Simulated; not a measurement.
# H₂S with CO₂: structure and interaction energy

How do H₂S and CO₂ sit together, how strongly do they interact, and which methods get it right?

Method: PBE0-D4 structure, single points in def2-TZVPPD; program: unnamed code, Gaussian basis.

Levels: PBE-D4, revPBE-D4, BLYP-D4, r2SCAN-D4, B97M-V, PBE0-D4, B3LYP-D4, HSE06-D4, wB97X-V, wB97M-V, B2PLYP, Hartree-Fock, MP2, CCSD, CCSD(T). The reference is CCSD(T) extrapolated to the basis limit.

Cores are frozen in the correlated methods. B3LYP uses VWN-RPA correlation. B2PLYP carries no dispersion term here.

176 further runs of the same task are left out: 176 set aside as unsound or not needed. Runs told in other sessions of the task aren't counted.

## Step 1: The system as given

The pair, from a GFN2-xTB docking trial: 6 atoms, charge 0, spin multiplicity 1.

Atoms are counted from 1 here; the program's logs count them from 0.

Bond lengths: S1–H2 1.326 Å, S1–H3 1.326 Å, O4–C5 1.146 Å, C5–O6 1.141 Å. Angles: H2–S1–H3 92.4°, O4–C5–O6 179.9°.

Coordinates:

```
atom    x (Å)    y (Å)    z (Å)
  S1   0.6191  -0.0347  -1.9225
  H2  -0.0966   0.1700  -3.0195
  H3  -0.4661  -0.1784  -1.1740
  O4  -0.8117   0.0151   1.2137
  C5  -0.0182   0.0146   2.0400
  O6   0.7735   0.0134   2.8623
```

Atoms 1 to 3 are fragment A (H₂S), the rest fragment B (CO₂).

## Step 2: A first relaxation in a small basis

pre/in.yaml

```yaml
crystal:
  periodic: [false, false, false]
  atoms:
    - {symbol: S, position_ang: [0.619100, -0.034700, -1.922500]}
    - {symbol: H, position_ang: [-0.096600, 0.170000, -3.019500]}
    - {symbol: H, position_ang: [-0.466100, -0.178400, -1.174000]}
    - {symbol: O, position_ang: [-0.811700, 0.015100, 1.213700]}
    - {symbol: C, position_ang: [-0.018200, 0.014600, 2.040000]}
    - {symbol: O, position_ang: [0.773500, 0.013400, 2.862300]}
basis:
  gaussian: {orbitals: def2-SVP}
hamiltonian: {xc: pbe, dispersion: d4}
relax: {f_tol: 0.03, max_steps: 250}
```

On the command line:

```bash
$ dft run in.yaml --threads 4 --pin off --events-out ev --progress --plain --max-ram 9574MiB
```

The log of the run, cut to the lines that bear on the results:

```text
Functional definition: PBE
  name "PBE"
  cite "Perdew, Burke & Ernzerhof, Phys. Rev. Lett. 77, 3865 (1996) doi:10.1103/PhysRevLett.77.3865"
  parent pbe
[...]
765 factors; their error is unknown
[...]
mean field -15982.25036971 eV, -587.3368679284 hartree, gradient 1.7e-5 eV, S^2 0.000000; 0 other end points of the search recorded, 0 dependent functions left out
[...]
reference -15982.25039247 eV, -587.3368687650 hartree; 20, 20 occupied and 50, 50 virtual orbitals, 765 factors
relax step   1: F+E_penalty+E_count = -15982.32095047 eV  Δ(F+E_penalty+E_count) = +0.000e0 eV  max|allowed force component| = 2.675e0 eV/Å  Δτ_max = 0.0000 Å  (24 SCF iters, accepted)
[...]
reference -15982.42942899 eV, -587.3434482355 hartree; 20, 20 occupied and 50, 50 virtual orbitals, 765 factors
Total energy: -15982.51301392 eV, -587.3465199251 hartree
Atom 0 at     0.633482    -0.406949    -1.671549 Å, force    -0.011770     0.006743     0.001096 eV/Å
Atom 1 at     0.224955     0.869516    -1.911208 Å, force     0.003439    -0.009289     0.002293 eV/Å
Atom 2 at    -0.636010    -0.790359    -1.364039 Å, force     0.008310     0.002574    -0.002426 eV/Å
Atom 3 at    -1.151602    -0.207990     1.304021 Å, force     0.008781     0.000443     0.005263 eV/Å
Atom 4 at    -0.069483     0.107196     1.639767 Å, force    -0.006737     0.001655    -0.007154 eV/Å
Atom 5 at     0.998658     0.428586     2.003008 Å, force    -0.002024    -0.002127     0.000928 eV/Å
Dipole moment:    -0.208687     0.117478    -0.055356 e Å
```

Wall time 11 s (4 threads of Intel Xeon Platinum 8488C, shared host).

Relaxation path:

```
step  energy from step 1 (eV)  largest force component (eV/Å)
   1                   0.0000                          2.6749
   2                  -0.1404                          0.1291
   3                  -0.1424                          0.1343
   4                  -0.1436                          0.1237
   5                  -0.1445                          0.2003
   6                  -0.1467                          0.1304
   7                  -0.1489                          0.1144
   8                  -0.1487                          0.2763
   9                  -0.1508                          0.0415
  10                  -0.1539                          0.0234
  11                  -0.1563                          0.3386
  12                  -0.1610                          0.3807
  13                  -0.1675                          0.4815
  14                  -0.1673                          0.9805
  15                  -0.1778                          0.1567
  16                  -0.1832                          0.1309
  17                  -0.1867                          0.4340
  18                  -0.1892                          0.1723
  19                  -0.1913                          0.0466
  20                  -0.1915                          0.0232
  21                  -0.1919                          0.0584
  22                  -0.1920                          0.0118
```

Distances of close pairs at the start and the end, largest changes first:

```
 bond  before (Å)  after (Å)  change (Å)
S1–H2       1.326      1.362      +0.036
S1–H3       1.326      1.361      +0.035
C5–O6       1.141      1.173      +0.032
O4–C5       1.146      1.176      +0.030
```

## Step 3: Relaxation at PBE0-D4

relax/in.yaml

```yaml
crystal:
  periodic: [false, false, false]
  atoms:
    - {symbol: S, position_ang: [0.633482, -0.406949, -1.671549]}
    - {symbol: H, position_ang: [0.224955, 0.869516, -1.911208]}
    - {symbol: H, position_ang: [-0.636010, -0.790359, -1.364039]}
    - {symbol: O, position_ang: [-1.151602, -0.207990, 1.304021]}
    - {symbol: C, position_ang: [-0.069483, 0.107196, 1.639767]}
    - {symbol: O, position_ang: [0.998658, 0.428586, 2.003008]}
basis:
  gaussian: {orbitals: def2-TZVP}
hamiltonian: {xc: pbe0, dispersion: d4}
relax: {f_tol: 0.005, max_steps: 200}
```

On the command line:

```bash
$ dft run in.yaml --threads 4 --pin off --events-out ev --progress --plain --max-ram 9574MiB
```

The log of the run:

```text
Functional definition: PBE0
  name "PBE0"
  cite "Adamo & Barone, J. Chem. Phys. 110, 6158 (1999) doi:10.1063/1.478522"
[... 2 set-up lines as earlier in the session ...]
  parameter a = 0.25
  parameter kappa = 0.804
  parameter beta = 0.06672455060314922
  exchange = (1 - a)*pbe_x(kappa = kappa, mu = beta*pi^2/3) + a*exact_x
  correlation = pbe_c(beta = beta)
841 factors; their error is unknown
mean field evaluation 1: about -15989.2485 eV, gradient 4.8e1 eV
mean field evaluation 2: about -15984.6266 eV, gradient 7.3e1 eV
mean field evaluation 4: about -15992.8366 eV, gradient 1.4e0 eV
mean field evaluation 8: about -15992.8401 eV, gradient 4.3e-2 eV
mean field evaluation 16: about -15992.8838 eV, gradient 3.5e-5 eV
mean field -15992.88384245 eV, -587.7276408442 hartree, gradient 3.5e-5 eV, S^2 0.000000; 0 other end points of the search recorded, 0 dependent functions left out
the calculation of the forces begins
reference -15992.88386552 eV, -587.7276416919 hartree; 20, 20 occupied and 122, 122 virtual orbitals, 841 factors
relax step   1: F+E_penalty+E_count = -15992.95601325 eV  Δ(F+E_penalty+E_count) = +0.000e0 eV  max|allowed force component| = 1.747e0 eV/Å  Δτ_max = 0.0000 Å  (26 SCF iters, accepted)
these checks for a lower state are left out or cut short: starts, cluster_reference, orbital_swaps, neighbouring_geometries, increment
841 factors; their error is unknown
mean field -15992.93290808 eV, -587.7294439727 hartree, gradient 2.7e-5 eV, S^2 0.000000; 0 other end points of the search recorded, 0 dependent functions left out
the calculation of the forces begins
reference -15992.93293167 eV, -587.7294448397 hartree; 20, 20 occupied and 122, 122 virtual orbitals, 841 factors
relax step   2: F+E_penalty+E_count = -15992.99840398 eV  Δ(F+E_penalty+E_count) = -4.239e-2 eV  max|allowed force component| = 2.604e-1 eV/Å  Δτ_max = 0.1712 Å  (30 SCF iters, accepted)
these checks for a lower state are left out or cut short: starts, cluster_reference, orbital_swaps, neighbouring_geometries, increment
841 factors; their error is unknown
mean field -15992.93450889 eV, -587.7295028013 hartree, gradient 1.2e-5 eV, S^2 0.000000; 0 other end points of the search recorded, 0 dependent functions left out
the calculation of the forces begins
reference -15992.93453219 eV, -587.7295036578 hartree; 20, 20 occupied and 122, 122 virtual orbitals, 841 factors
relax step   3: F+E_penalty+E_count = -15993.00471722 eV  Δ(F+E_penalty+E_count) = -6.313e-3 eV  max|allowed force component| = 1.910e-1 eV/Å  Δτ_max = 0.1249 Å  (29 SCF iters, accepted)
[... from here on, the SCF cycles and remarks between the steps are left out ...]
relax step   4: F+E_penalty+E_count = -15993.00568549 eV  Δ(F+E_penalty+E_count) = -9.683e-4 eV  max|allowed force component| = 5.088e-2 eV/Å  Δτ_max = 0.0238 Å  (30 SCF iters, accepted)
relax step   5: F+E_penalty+E_count = -15993.00599038 eV  Δ(F+E_penalty+E_count) = -3.049e-4 eV  max|allowed force component| = 3.162e-2 eV/Å  Δτ_max = 0.0089 Å  (30 SCF iters, accepted)
relax step   6: F+E_penalty+E_count = -15993.00658783 eV  Δ(F+E_penalty+E_count) = -5.974e-4 eV  max|allowed force component| = 1.476e-1 eV/Å  Δτ_max = 0.0815 Å  (30 SCF iters, accepted)
relax step   7: F+E_penalty+E_count = -15993.00729954 eV  Δ(F+E_penalty+E_count) = -7.117e-4 eV  max|allowed force component| = 6.881e-2 eV/Å  Δτ_max = 0.0169 Å  (28 SCF iters, accepted)
relax step   8: F+E_penalty+E_count = -15993.00783190 eV  Δ(F+E_penalty+E_count) = -5.324e-4 eV  max|allowed force component| = 7.195e-2 eV/Å  Δτ_max = 0.0469 Å  (30 SCF iters, accepted)
relax step   9: F+E_penalty+E_count = -15993.00658936 eV  Δ(F+E_penalty+E_count) = +1.243e-3 eV  max|allowed force component| = 2.827e-1 eV/Å  Δτ_max = 0.1040 Å  (31 SCF iters, rejected (line search))
relax step  10: F+E_penalty+E_count = -15993.00797747 eV  Δ(F+E_penalty+E_count) = -1.456e-4 eV  max|allowed force component| = 1.511e-2 eV/Å  Δτ_max = 0.0108 Å  (30 SCF iters, accepted)
relax step  11: F+E_penalty+E_count = -15993.00732020 eV  Δ(F+E_penalty+E_count) = +6.573e-4 eV  max|allowed force component| = 2.845e-1 eV/Å  Δτ_max = 0.0984 Å  (31 SCF iters, rejected (line search))
relax step  12: F+E_penalty+E_count = -15993.00831154 eV  Δ(F+E_penalty+E_count) = -3.341e-4 eV  max|allowed force component| = 6.627e-2 eV/Å  Δτ_max = 0.0316 Å  (29 SCF iters, accepted)
relax step  13: F+E_penalty+E_count = -15993.00862380 eV  Δ(F+E_penalty+E_count) = -3.123e-4 eV  max|allowed force component| = 1.228e-1 eV/Å  Δτ_max = 0.0488 Å  (30 SCF iters, accepted)
relax step  14: F+E_penalty+E_count = -15993.00892615 eV  Δ(F+E_penalty+E_count) = -3.023e-4 eV  max|allowed force component| = 7.208e-2 eV/Å  Δτ_max = 0.0225 Å  (30 SCF iters, accepted)
relax step  15: F+E_penalty+E_count = -15993.00931577 eV  Δ(F+E_penalty+E_count) = -3.896e-4 eV  max|allowed force component| = 1.386e-1 eV/Å  Δτ_max = 0.0566 Å  (29 SCF iters, accepted)
relax step  16: F+E_penalty+E_count = -15993.00959466 eV  Δ(F+E_penalty+E_count) = -2.789e-4 eV  max|allowed force component| = 1.147e-1 eV/Å  Δτ_max = 0.0349 Å  (29 SCF iters, accepted)
relax step  17: F+E_penalty+E_count = -15993.01003096 eV  Δ(F+E_penalty+E_count) = -4.363e-4 eV  max|allowed force component| = 1.085e-1 eV/Å  Δτ_max = 0.0387 Å  (30 SCF iters, accepted)
relax step  18: F+E_penalty+E_count = -15993.01034798 eV  Δ(F+E_penalty+E_count) = -3.170e-4 eV  max|allowed force component| = 1.009e-1 eV/Å  Δτ_max = 0.0331 Å  (28 SCF iters, accepted)
relax step  19: F+E_penalty+E_count = -15993.01073803 eV  Δ(F+E_penalty+E_count) = -3.900e-4 eV  max|allowed force component| = 5.592e-2 eV/Å  Δτ_max = 0.0306 Å  (30 SCF iters, accepted)
relax step  20: F+E_penalty+E_count = -15993.01103490 eV  Δ(F+E_penalty+E_count) = -2.969e-4 eV  max|allowed force component| = 8.374e-2 eV/Å  Δτ_max = 0.0412 Å  (30 SCF iters, accepted)
relax step  21: F+E_penalty+E_count = -15993.01111107 eV  Δ(F+E_penalty+E_count) = -7.616e-5 eV  max|allowed force component| = 6.384e-2 eV/Å  Δτ_max = 0.0247 Å  (30 SCF iters, accepted)
relax step  22: F+E_penalty+E_count = -15993.01138418 eV  Δ(F+E_penalty+E_count) = -2.731e-4 eV  max|allowed force component| = 5.134e-2 eV/Å  Δτ_max = 0.0308 Å  (30 SCF iters, accepted)
relax step  23: F+E_penalty+E_count = -15993.01133781 eV  Δ(F+E_penalty+E_count) = +4.637e-5 eV  max|allowed force component| = 6.012e-2 eV/Å  Δτ_max = 0.0291 Å  (30 SCF iters, rejected (line search))
relax step  24: F+E_penalty+E_count = -15993.01148190 eV  Δ(F+E_penalty+E_count) = -9.772e-5 eV  max|allowed force component| = 1.403e-2 eV/Å  Δτ_max = 0.0143 Å  (30 SCF iters, accepted)
relax step  25: F+E_penalty+E_count = -15993.01151149 eV  Δ(F+E_penalty+E_count) = -2.959e-5 eV  max|allowed force component| = 6.596e-2 eV/Å  Δτ_max = 0.0399 Å  (29 SCF iters, accepted)
relax step  26: F+E_penalty+E_count = -15993.01159641 eV  Δ(F+E_penalty+E_count) = -8.492e-5 eV  max|allowed force component| = 1.753e-2 eV/Å  Δτ_max = 0.0083 Å  (31 SCF iters, accepted)
relax step  27: F+E_penalty+E_count = -15993.01162446 eV  Δ(F+E_penalty+E_count) = -2.805e-5 eV  max|allowed force component| = 8.632e-4 eV/Å  Δτ_max = 0.0061 Å  (31 SCF iters, accepted)
relax step  28: F+E_penalty+E_count = -15993.01164815 eV  Δ(F+E_penalty+E_count) = -2.370e-5 eV  max|allowed force component| = 7.500e-3 eV/Å  Δτ_max = 0.0163 Å  (29 SCF iters, accepted)
relax step  29: F+E_penalty+E_count = -15993.01165379 eV  Δ(F+E_penalty+E_count) = -5.634e-6 eV  max|allowed force component| = 1.840e-2 eV/Å  Δτ_max = 0.0173 Å  (29 SCF iters, accepted)
relax step  30: F+E_penalty+E_count = -15993.01165985 eV  Δ(F+E_penalty+E_count) = -6.064e-6 eV  max|allowed force component| = 1.225e-2 eV/Å  Δτ_max = 0.0031 Å  (31 SCF iters, accepted)
these checks for a lower state are left out or cut short: starts, cluster_reference, orbital_swaps, neighbouring_geometries, increment
841 factors; their error is unknown
mean field evaluation 224: about -15992.9412 eV, gradient 2.0e-3 eV
mean field -15992.94119865 eV, -587.7297486454 hartree, gradient 1.4e-5 eV, S^2 0.000000; 0 other end points of the search recorded, 0 dependent functions left out
the calculation of the forces begins
reference -15992.94122213 eV, -587.7297495084 hartree; 20, 20 occupied and 122, 122 virtual orbitals, 841 factors
relax step  31: F+E_penalty+E_count = -15993.01166484 eV  Δ(F+E_penalty+E_count) = -4.993e-6 eV  max|allowed force component| = 1.536e-4 eV/Å  Δτ_max = 0.0013 Å  (32 SCF iters, accepted)
841 factors; their error is unknown
mean field -15992.94119865 eV, -587.7297486454 hartree, gradient 3.0e-5 eV, S^2 0.000000; 1 other end points of the search recorded, 0 dependent functions left out
the calculation of the forces begins
reference -15992.94122213 eV, -587.7297495084 hartree; 20, 20 occupied and 122, 122 virtual orbitals, 841 factors
Total energy: -15993.01168833 eV, -587.7323390934 hartree
Atom 0 at     0.441438    -0.554269    -1.543667 Å, force    -0.000112     0.000008     0.000017 eV/Å
Atom 1 at     0.666070     0.722259    -1.889354 Å, force     0.000010    -0.000121     0.000068 eV/Å
Atom 2 at    -0.853352    -0.482191    -1.886882 Å, force     0.000020     0.000063    -0.000116 eV/Å
Atom 3 at    -0.997200    -0.606317     1.773402 Å, force     0.000061    -0.000062     0.000028 eV/Å
Atom 4 at    -0.082907     0.102466     1.765519 Å, force    -0.000003    -0.000022    -0.000150 eV/Å
Atom 5 at     0.825951     0.818051     1.780983 Å, force     0.000024     0.000134     0.000154 eV/Å
Dipole moment:    -0.129261     0.163140    -0.145401 e Å
```

It took 34 s on 4 threads of Intel Xeon Platinum 8488C, shared host.

The steps of the relaxation: (the energy doesn't fall at every step)

| step | energy from step 1 (eV) | largest force component (eV/Å) |
| --- | --- | --- |
| 1 | 0.0000 | 1.7473 |
| 2 | -0.0424 | 0.2604 |
| 3 | -0.0487 | 0.1910 |
| 4 | -0.0497 | 0.0509 |
| 5 | -0.0500 | 0.0316 |
| 6 | -0.0506 | 0.1476 |
| 7 | -0.0513 | 0.0688 |
| 8 | -0.0518 | 0.0719 |
| 9 | -0.0506 | 0.2827 |
| 10 | -0.0520 | 0.0151 |
| 11 | -0.0513 | 0.2845 |
| 12 | -0.0523 | 0.0663 |
| 13 | -0.0526 | 0.1228 |
| 14 | -0.0529 | 0.0721 |
| 15 | -0.0533 | 0.1386 |
| 16 | -0.0536 | 0.1147 |
| 17 | -0.0540 | 0.1085 |
| 18 | -0.0543 | 0.1009 |
| 19 | -0.0547 | 0.0559 |
| 20 | -0.0550 | 0.0837 |
| 21 | -0.0551 | 0.0638 |
| 22 | -0.0554 | 0.0513 |
| 23 | -0.0553 | 0.0601 |
| 24 | -0.0555 | 0.0140 |
| 25 | -0.0555 | 0.0660 |
| 26 | -0.0556 | 0.0175 |
| 27 | -0.0556 | 0.0009 |
| 28 | -0.0556 | 0.0075 |
| 29 | -0.0556 | 0.0184 |
| 30 | -0.0556 | 0.0123 |
| 31 | -0.0557 | 0.0002 |

Distances of close pairs at the start and the end, largest changes first:

```
 bond  before (Å)  after (Å)  change (Å)
S1–H2       1.362      1.341      -0.020
S1–H3       1.361      1.341      -0.020
O4–C5       1.176      1.157      -0.019
C5–O6       1.173      1.157      -0.016
```

The shortest distance between the fragments is S1–C5, 3.41 Å.

Counterpoise needs three runs a level at this geometry: the pair (ab), and each fragment in the basis of the whole pair, with ghost atoms in place of the other (a, b).

## Step 4: PBE-D4/def2-TZVPPD

ab/in.yaml

```yaml
crystal:
  periodic: [false, false, false]
  atoms:
    - {symbol: S, position_ang: [0.441438, -0.554269, -1.543667]}
    - {symbol: H, position_ang: [0.666070, 0.722259, -1.889354]}
    - {symbol: H, position_ang: [-0.853352, -0.482191, -1.886882]}
    - {symbol: O, position_ang: [-0.997200, -0.606317, 1.773402]}
    - {symbol: C, position_ang: [-0.082907, 0.102466, 1.765519]}
    - {symbol: O, position_ang: [0.825951, 0.818051, 1.780983]}
basis:
  gaussian: {orbitals: "def2-TZVPPD.json"}
hamiltonian: {xc: pbe, dispersion: d4}
```

a/in.yaml

```yaml
crystal:
  periodic: [false, false, false]
  atoms:
    - {symbol: S, position_ang: [0.441438, -0.554269, -1.543667]}
    - {symbol: H, position_ang: [0.666070, 0.722259, -1.889354]}
    - {symbol: H, position_ang: [-0.853352, -0.482191, -1.886882]}
basis:
  gaussian:
    orbitals: "def2-TZVPPD.json"
    ghost_atoms:
      - {symbol: O, position_ang: [-0.997200, -0.606317, 1.773402]}
      - {symbol: C, position_ang: [-0.082907, 0.102466, 1.765519]}
      - {symbol: O, position_ang: [0.825951, 0.818051, 1.780983]}
hamiltonian: {xc: pbe, dispersion: d4}
```

b/in.yaml

```yaml
crystal:
  periodic: [false, false, false]
  atoms:
    - {symbol: O, position_ang: [-0.997200, -0.606317, 1.773402]}
    - {symbol: C, position_ang: [-0.082907, 0.102466, 1.765519]}
    - {symbol: O, position_ang: [0.825951, 0.818051, 1.780983]}
basis:
  gaussian:
    orbitals: "def2-TZVPPD.json"
    ghost_atoms:
      - {symbol: S, position_ang: [0.441438, -0.554269, -1.543667]}
      - {symbol: H, position_ang: [0.666070, 0.722259, -1.889354]}
      - {symbol: H, position_ang: [-0.853352, -0.482191, -1.886882]}
hamiltonian: {xc: pbe, dispersion: d4}
```

The basis file named in the input lies beside it (Basis Set Exchange, JSON).

Each run has its own folder and the same command.

On the command line:

```bash
$ dft run in.yaml --threads 4 --pin off --events-out ev --progress --plain --max-ram 9574MiB
```

Output in ab, cut to the lines that bear on the results:

```text
[... 4 set-up lines as earlier in the session ...]
[...]
978 factors; their error is unknown
[...]
mean field -15992.41442139 eV, -587.7103899382 hartree, gradient 3.5e-5 eV, S^2 0.000000; 0 other end points of the search recorded, 0 dependent functions left out
reference -15992.41449045 eV, -587.7103924760 hartree; 20, 20 occupied and 182, 182 virtual orbitals, 978 factors
Total energy: -15992.49593093 eV, -587.7133853587 hartree
```

Log of a, cut to the lines that bear on the results:

```text
[... 4 set-up lines as earlier in the session ...]
[...]
956 factors; their error is unknown
[...]
mean field -10863.58252235 eV, -399.2292940955 hartree, gradient 3.1e-5 eV, S^2 0.000000; 0 other end points of the search recorded, 0 dependent functions left out
reference -10863.58257777 eV, -399.2292961321 hartree; 9, 9 occupied and 193, 193 virtual orbitals, 956 factors
Total energy: -10863.59761188 eV, -399.2298486257 hartree
```

Output in b, cut to the lines that bear on the results:

```text
[... 4 set-up lines as earlier in the session ...]
[...]
961 factors; their error is unknown
[...]
mean field -5128.78623417 eV, -188.4794176897 hartree, gradient 4.1e-5 eV, S^2 0.000000; 0 other end points of the search recorded, 0 dependent functions left out
reference -5128.78628168 eV, -188.4794194354 hartree; 11, 11 occupied and 191, 191 virtual orbitals, 961 factors
Total energy: -5128.81302287 eV, -188.4804021563 hartree
```

Times: 1 s (ab), 0.8 s (a), 0.95 s (b) on 4 threads of Intel Xeon Platinum 8488C, shared host.

E(ab) − E(a) − E(b) = -1.97 kcal/mol.

## Step 5: r2SCAN-D4/def2-TZVPPD

Each input of step 4 (ab, a, b) changes in the same lines:

```diff
-hamiltonian: {xc: pbe, dispersion: d4}
+hamiltonian: {xc: r2scan, dispersion: d4}
```

The same command starts each run, in its folder.

On the command line:

```bash
$ dft run in.yaml --threads 4 --pin off --events-out ev --progress --plain --max-ram 9574MiB
```

Output in ab, cut to the lines that bear on the results:

```text
Functional definition: r2SCAN
  name "r2SCAN"
  cite "Furness, Kaplan, Ning, Perdew & Sun, J. Phys. Chem. Lett. 11, 8208 (2020) doi:10.1021/acs.jpclett.0c02405"
  cite "Furness, Kaplan, Ning, Perdew & Sun, J. Phys. Chem. Lett. 11, 9248 (2020) doi:10.1021/acs.jpclett.0c03077"
  parent r2scan
[...]
978 factors; their error is unknown
[...]
mean field -15999.14197019 eV, -587.9576227967 hartree, gradient 2.3e-5 eV, S^2 0.000000; 0 other end points of the search recorded, 0 dependent functions left out
reference -15999.14199514 eV, -587.9576237134 hartree; 20, 20 occupied and 182, 182 virtual orbitals, 978 factors
Total energy: -15999.16427310 eV, -587.9584424134 hartree
```

Output in a, cut to the lines that bear on the results:

```text
[... 5 set-up lines as earlier in the session ...]
[...]
956 factors; their error is unknown
[...]
mean field -10867.55144752 eV, -399.3751494054 hartree, gradient 3.2e-5 eV, S^2 0.000000; 0 other end points of the search recorded, 0 dependent functions left out
reference -10867.55146712 eV, -399.3751501258 hartree; 9, 9 occupied and 193, 193 virtual orbitals, 956 factors
Total energy: -10867.55481487 eV, -399.3752731531 hartree
```

Output in b, cut to the lines that bear on the results:

```text
[... 5 set-up lines as earlier in the session ...]
[...]
961 factors; their error is unknown
[...]
mean field -5131.52665282 eV, -188.5801262174 hartree, gradient 7.6e-6 eV, S^2 0.000000; 0 other end points of the search recorded, 0 dependent functions left out
reference -5131.52666921 eV, -188.5801268199 hartree; 11, 11 occupied and 191, 191 virtual orbitals, 961 factors
Total energy: -5131.53272624 eV, -188.5803494113 hartree
```

Wall times: 1.6 s (ab), 1.4 s (a), 1.4 s (b) on 4 threads of Intel Xeon Platinum 8488C, shared host.

Interaction energy, ab − a − b: -1.77 kcal/mol.

(Part 1 of 4 ends here.)
